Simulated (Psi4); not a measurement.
**H2CO (SMILES C=O): PBE/def2-TZVPP**

Aim: the vertical ionisation energy of H2CO at PBE/def2-TZVPP, from 2 runs. Input form: a Python script.

Program for the calculation: Psi4 1.11.

**Experimental background.**

From NIST CCCBDB, for the gas: vertical ionisation energy 10.88 eV; dipole moment 2.33 D.

The results are compared with them further down.

### Step 1. The system as given

H2CO: 4 atoms, total charge 0, spin state singlet. As SMILES, `C=O`. Geometry: relaxed at PBE0-D4/def2-TZVP.

Bond lengths: C1–O2 1.195 Å, C1–H3 1.109 Å, C1–H4 1.109 Å. Angles: O2–C1–H3 122.0°, O2–C1–H4 122.0°, H3–C1–H4 116.0°.

### Step 2. Energy and gradient at PBE/def2-TZVPP

Contents of ch2o.xyz:

```xyz
4
CH2O
C     -0.002800    -0.002200    -0.003300
O      0.692000     0.544400     0.801300
H     -0.544800     0.559700    -0.790500
H     -0.144300    -1.101900    -0.007500
```

Contents of job.py:

```python
import psi4

psi4.set_memory('1600 MB')
psi4.set_num_threads(1)
psi4.set_output_file('ch2o.out', False)

with open('ch2o.xyz') as f:
    atoms = ''.join(f.readlines()[2:])
mol = psi4.geometry('0 1\n' + atoms + 'symmetry c1')

options = {'puream': True, 'e_convergence': 1e-09, 'd_convergence': 1e-08, 'scf_type': 'pk', 'dft_radial_points': 99, 'dft_spherical_points': 590}
psi4.set_options(options)

e, wfn = psi4.gradient('pbe/def2-TZVPP', molecule=mol, return_wfn=True)
print('gradient / Eh bohr^-1')
print(e.np.round(6))
print(f'energy = {wfn.energy():.10f} Eh')
```

On the command line:

```sh
$ python job.py
```

ch2o.out:

```text
[...]
  Running in c1 symmetry.
[...]
  Nuclear repulsion =   31.458073186441517
[...]
  Multiplicity = 1
[...]
  Nalpha       = 8
  Nbeta        = 8
[...]
    Number of basis functions: 90
[...]
   @RKS iter   1:  -114.25310968665755   -2.39729e-01   6.93406e-03 DIIS/ADIIS
[...]
   @RKS iter  10:  -114.41974215927959   -2.27374e-13   9.80276e-10 DIIS
[...]
    Orbital Energies [Eh]
    ---------------------
    Doubly Occupied:
       1A    -18.769813     2A     -9.977620     3A     -0.983089
       4A     -0.575347     5A     -0.447254     6A     -0.403194
       7A     -0.372509     8A     -0.227282
[...]
  @RKS Final Energy:  -114.41974215927959
   => Energetics <=
    Nuclear Repulsion Energy =             31.4580731864415171
    One-Electron Energy =                -217.8232346190123963
    Two-Electron Energy =                  86.5239001538242007
    DFT Exchange-Correlation Energy =     -14.5784808805329131
    Empirical Dispersion Energy =           0.0000000000000000
    VV10 Nonlocal Energy =                  0.0000000000000000
    Total Energy =                       -114.4197421592795934
[...]
 Multipole Moments:
 ------------------------------------------------------------------------------------
     Multipole            Electronic (a.u.)      Nuclear  (a.u.)        Total (a.u.)
 ------------------------------------------------------------------------------------
 L = 1.  Multiply by 2.5417464519 to convert [e a0] to [Debye]
 Dipole X            :          0.8054289           -1.2903665           -0.4849376
 Dipole Y            :          0.6337642           -1.0152113           -0.3814472
 Dipole Z            :          0.9326178           -1.4941846           -0.5615668
 Magnitude           :                                                    0.8342803
[...]
  -Total Gradient:
     Atom            X                  Y                   Z
    ------   -----------------  -----------------  -----------------
       1        0.008635533914     0.006841980171     0.009982371920
       2       -0.012975899817    -0.010212929443    -0.015022209598
       3        0.003195772168    -0.002540906701     0.004520384172
       4        0.001144257157     0.005911591324     0.000519063521
[...]
```

Standard output:

```text
gradient / Eh bohr^-1
[[ 0.008636  0.006842  0.009982]
 [-0.012976 -0.010213 -0.015022]
 [ 0.003196 -0.002541  0.00452 ]
 [ 0.001144  0.005912  0.000519]]
energy = -114.4197421593 Eh
```

Run time: 11 s. Hardware: 1 thread of AMD EPYC 9B14 (Zen 4), shared host; peak memory 0.88 GiB.

### Step 3. The doublet cation, same level

ch2o.xyz is that of step 2.

Contents of run.py:

```python
import psi4

psi4.set_memory('1600 MB')
psi4.set_num_threads(1)
psi4.core.set_output_file('run.log', False)

with open('ch2o.xyz') as f:
    atoms = ''.join(f.readlines()[2:])
mol = psi4.geometry('1 2\n' + atoms + 'symmetry c1')

options = {'basis': 'def2-TZVPP', 'reference': 'uks', 'puream': True, 'e_convergence': 1e-09, 'd_convergence': 1e-08, 'scf_type': 'pk', 'dft_radial_points': 99, 'dft_spherical_points': 590, 'maxiter': 100}
psi4.set_options(options)

energy_value, wavefunction = psi4.gradient('pbe', molecule=mol, return_wfn=True)
psi4.oeprop(wavefunction, 'QUADRUPOLE', 'DIPOLE', 'MULLIKEN_CHARGES')
print('gradient / Eh bohr^-1')
print(energy_value.np.round(6))
print(f'energy = {wavefunction.energy():.10f} Eh')
for k, v in sorted(psi4.core.scalar_variables().items()):
    print(f'{k:45s} {v:18.10f}')
```

On the command line:

```sh
$ python run.py
```

run.log:

```text
[...]
  Running in c1 symmetry.
[...]
  Nuclear repulsion =   31.458073186441517
[...]
  Multiplicity = 2
[...]
  Nalpha       = 8
  Nbeta        = 7
[...]
    Number of basis functions: 90
[...]
   @UKS iter   1:  -113.98810292372229    2.52778e-02   3.40859e-03 DIIS/ADIIS
[...]
   @UKS iter  11:  -114.02616082472490   -4.27747e-12   1.97218e-09 DIIS
[...]
   @S^2 Observed:                7.549030618E-01
[...]
    Orbital Energies [Eh]
    ---------------------
    Alpha Occupied:
       1A    -19.216671     2A    -10.338045     3A     -1.391578
       4A     -0.930851     5A     -0.827343     6A     -0.783014
       7A     -0.742852     8A     -0.637248
    Alpha Virtual:
       9A     -0.434117    10A     -0.218796    11A     -0.171374
      12A     -0.160414    13A     -0.068253    14A     -0.057666
      15A     -0.020711    16A      0.091670    17A      0.112657
      18A      0.120204    19A      0.132810    20A      0.177841
      21A      0.186937    22A      0.288040    23A      0.386620
      24A      0.406046    25A      0.479423    26A      0.516247
[...]
  @UKS Final Energy:  -114.02616082472490
   => Energetics <=
    Nuclear Repulsion Energy =             31.4580731864415171
    One-Electron Energy =                -211.8483272351986102
    Two-Electron Energy =                  80.5787356851508605
    DFT Exchange-Correlation Energy =     -14.2146424611186610
    Empirical Dispersion Energy =           0.0000000000000000
    VV10 Nonlocal Energy =                  0.0000000000000000
    Total Energy =                       -114.0261608247248972
[...]
  -Total Gradient:
     Atom            X                  Y                   Z
    ------   -----------------  -----------------  -----------------
       1       -0.010205334024    -0.007987860058    -0.011831585463
       2        0.004518842107     0.003555277033     0.005235466242
       3        0.005543226007    -0.008949963851     0.008570944962
       4        0.000142994370     0.013382333346    -0.001975140407
[...]
 Multipole Moments:
 ------------------------------------------------------------------------------------
     Multipole            Electronic (a.u.)      Nuclear  (a.u.)        Total (a.u.)
 ------------------------------------------------------------------------------------
 L = 1.  Multiply by 2.5417464519 to convert [e a0] to [Debye]
 Dipole X            :          0.4930696           -1.2903665           -0.7972970
 Dipole Y            :          0.3879233           -1.0152113           -0.6272880
 Dipole Z            :          0.5709327           -1.4941846           -0.9232519
 Magnitude           :                                                    1.3717021
 L = 2.  Multiply by 1.3450342976 to convert [e a0^2] to [Debye ang]
 Quadrupole XX       :        -15.7839322            9.7119151           -6.0720172
 Quadrupole XY       :         -5.7636182            6.2270580            0.4634398
[...]
  Mulliken Charges: (a.u.)
   Center  Symbol    Alpha    Beta     Spin     Total
       1     C     2.84112  2.87559 -0.03447  0.28329
       2     O     4.26206  3.51689  0.74517  0.22106
       3     H     0.44841  0.30378  0.14462  0.24781
       4     H     0.44842  0.30374  0.14467  0.24784
   Total alpha =  8.00000, Total beta =  7.00000, Total charge =  1.00000
```

On the terminal:

```text
gradient / Eh bohr^-1
[[-0.010205 -0.007988 -0.011832]
 [ 0.004519  0.003555  0.005235]
 [ 0.005543 -0.00895   0.008571]
 [ 0.000143  0.013382 -0.001975]]
energy = -114.0261608247 Eh
CURRENT ENERGY                                   -114.0261608247
CURRENT REFERENCE ENERGY                         -114.0261608247
DD SOLVATION ENERGY                                 0.0000000000
DFT FUNCTIONAL TOTAL ENERGY                      -114.0261608247
DFT TOTAL ENERGY                                 -114.0261608247
DFT VV10 ENERGY                                     0.0000000000
DFT XC ENERGY                                     -14.2146424611
GRID ELECTRONS ALPHA                                8.0000000135
GRID ELECTRONS BETA                                 7.0000000105
GRID ELECTRONS TOTAL                               15.0000000239
NUCLEAR REPULSION ENERGY                           31.4580731864
ONE-ELECTRON ENERGY                              -211.8483272352
PCM POLARIZATION ENERGY                             0.0000000000
PE ENERGY                                           0.0000000000
SCF ITERATION ENERGY                             -114.0261608247
SCF ITERATIONS                                     11.0000000000
SCF TOTAL ENERGY                                 -114.0261608247
TWO-ELECTRON ENERGY                                80.5787356852
XC GRID RADIAL POINTS                              99.0000000000
XC GRID SPHERICAL POINTS                          590.0000000000
XC GRID TOTAL POINTS                           225292.0000000000
```

Wall time 17 s (1 thread of AMD EPYC 9B14 (Zen 4), shared host); peak memory 0.89 GiB.

### Step 4. Summary of results

At PBE/def2-TZVPP:

| quantity | value |
| --- | --- |
| singlet H2CO: total energy | -114.41974 Eh |
| singlet H2CO: dipole moment | 2.12 D |
| singlet H2CO: HOMO energy | -6.18 eV |
| singlet H2CO: LUMO energy | -2.52 eV |
| singlet H2CO: HOMO–LUMO gap | 3.67 eV |
| singlet H2CO: largest force on an atom | 1.148 eV/Å |
| doublet cation: total energy | -114.02616 Eh |
| doublet cation: HOMO energy (highest over α and β) | -17.34 eV |
| doublet cation: LUMO energy (lowest over α and β) | -15.27 eV |
| doublet cation: ⟨S²⟩ | 0.755 |
| doublet cation: largest force on an atom | 0.902 eV/Å |
| vertical ionisation energy (to the doublet cation) | 10.710 eV |

**Reading.** Removing an electron at fixed nuclei costs 10.71 eV (247 kcal/mol). The largest force (singlet H2CO) is 1.15 eV/Å: the shape isn't a stationary point for this species at this level. The negative HOMO energy of the first species, 6.18 eV, lies 4.53 eV below that difference. The measured vertical value is 10.88 eV (NIST CCCBDB): this level is 0.17 eV (1.6 %) too low. At PBE/def2-TZVPP: Experiment gives 2.33 D for the dipole moment (NIST CCCBDB), so the computed value is 0.21 D (9 %) too low.
